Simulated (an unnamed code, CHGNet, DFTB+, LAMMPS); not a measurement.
## Lattice constant a of bcc Ta: levels of theory against measurement

Reference value: 3.299 Å (measured, static lattice: zero-point anharmonic expansion removed; as tabulated in Mejia-Rodriguez and Trickey (2018), arXiv:1807.09216).

```csv
level (code),value (Å)
MEAM library.meam-Ta (LAMMPS),3.303
GFN1-xTB as cut by DFTB+,3.364
CHGNet-r²SCAN,3.321
LDA (unnamed code),3.253
PBE (unnamed code),3.319
PBE-D3(BJ) (unnamed code),…
r²SCAN+rVV10 (unnamed code),…
HSE06 (unnamed code),3.306
Hartree–Fock (unnamed code),…
```

Problem. Fill in the missing entries.

Solution. 
- PBE-D3(BJ) (unnamed code), value (Å): 3.285
- r²SCAN+rVV10 (unnamed code), value (Å): 3.296
- Hartree–Fock (unnamed code), value (Å): 3.395

Errors against the reference: MEAM library.meam-Ta +0.12 %, GFN1-xTB as cut by DFTB+ +1.97 %, CHGNet-r²SCAN +0.67 %, LDA -1.39 %, PBE +0.61 %, PBE-D3(BJ) -0.42 %, r²SCAN+rVV10 -0.09 %, HSE06 +0.21 %, Hartree–Fock +2.91 %.

Leaving aside MEAM library.meam-Ta (such potentials are often fitted to it): Once the reference is moved by up to 0.10 % (a margin picked here for doubts on the reference and the settings) and values within 0.10 % count as equal, the nearest can be r²SCAN+rVV10 (-0.09 %) or HSE06 (+0.21 %). Among them Hartree–Fock (+2.91 %) misses by most. Within 1 %: CHGNet-r²SCAN, PBE, PBE-D3(BJ), r²SCAN+rVV10, HSE06.

Density-functional levels without +SOC have no spin–orbit coupling. GFN1-xTB as cut by DFTB+: the method was fitted mainly to molecules. GFN1-xTB as cut by DFTB+: codes differ in how they cut the long-range tail of xTB's charge interaction in a crystal, so the value belongs to this code. Cutoffs and k meshes differ between the levels. The unnamed code's density-functional and Hartree–Fock values are scalar-relativistic unless marked +SOC, with PAW data made under PBE.

Empirical potentials (MEAM library.meam-Ta) are fitted to chosen data: where that held the value shown, agreement is built in, and what lay outside the fit can be far off. Machine-learned potentials (CHGNet-r²SCAN) are trained on DFT data: a solid inside that data is no test of them.

Differences are worked out from the printed values.
